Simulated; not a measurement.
Rock-salt SrSe: how far can PBE be trusted?

Programs: an electronic-structure code.

### Question
For which of these properties of rock-salt SrSe does PBE miss the measurement, in which direction and by how much: lattice constant a, formation enthalpy?

### Answer
PBE is well off the measurement for the lattice constant a (+0.98 %).  In between, or not called against an uncorrected reference: formation enthalpy (-0.073 eV/atom).

```json
[
 {"property": "lattice constant a (Å)", "PBE": "6.295", "LDA": "6.122", "HSE06": "6.271", "reference": "6.234*", "PBE less reference": "+0.98 %"},
 {"property": "bulk modulus (GPa)", "PBE": "41.2", "LDA": "50.0", "HSE06": "43.8", "reference": "–", "PBE less reference": "–"},
 {"property": "cohesive energy (eV/atom)", "PBE": "4.19", "LDA": "4.83", "HSE06": "4.24", "reference": "–", "PBE less reference": "–"},
 {"property": "band gap (eV), at the measured cell, all with SOC", "PBE": "2.06 (indirect)", "LDA": "1.89", "HSE06": "2.91", "reference": "–", "PBE less reference": "–"},
 {"property": "formation enthalpy (eV/atom)", "PBE": "-2.072", "LDA": "-2.127", "HSE06": "-2.264", "reference": "-1.999*", "PBE less reference": "-0.073 eV/atom"},
 {"property": "direct gap at Γ (eV), at the measured cell, all with SOC", "PBE": "2.88", "LDA": "2.60", "HSE06": "3.82", "reference": "–", "PBE less reference": "–"}
]
```

Where no measured value is used, PBE differs from HSE06 by -5.9 % in the bulk modulus; from HSE06 by -0.05 eV/atom in the cohesive energy; from HSE06 by -0.85 eV in the band gap; from HSE06 by -0.94 eV in the direct gap at Γ.

A star marks values at room or unstated temperature without corrections; heat and zero-point motion as a rule enlarge cells and lower moduli and gaps.

Called well off beyond 0.500 eV/atom for the formation enthalpy (bounds picked here from the quality of each reference); against an uncorrected reference the lattice constant a is called beyond 0.5 % where a correction would as a rule widen the miss, else beyond 3 %.

Free atoms are spin-polarised, in the lowest state found; at levels without +SOC their spin–orbit coupling is left out.

Differences are worked out from the printed values.

The references are measured values: lattice constant a room temperature, formation enthalpy room temperature, unchecked.

Unless a row names a cell, each level is at its own relaxed cell.

Density-functional gaps are differences of (generalised) Kohn–Sham levels.

Caveats: an element that serves as reference has a cell well above its measured volume (PBE). The program's density-functional and Hartree–Fock values are scalar-relativistic unless marked +SOC, with PAW data made under PBE.

References as tabulated in Lucero et al. (2012), arXiv:1111.4515; the CRC Handbook.
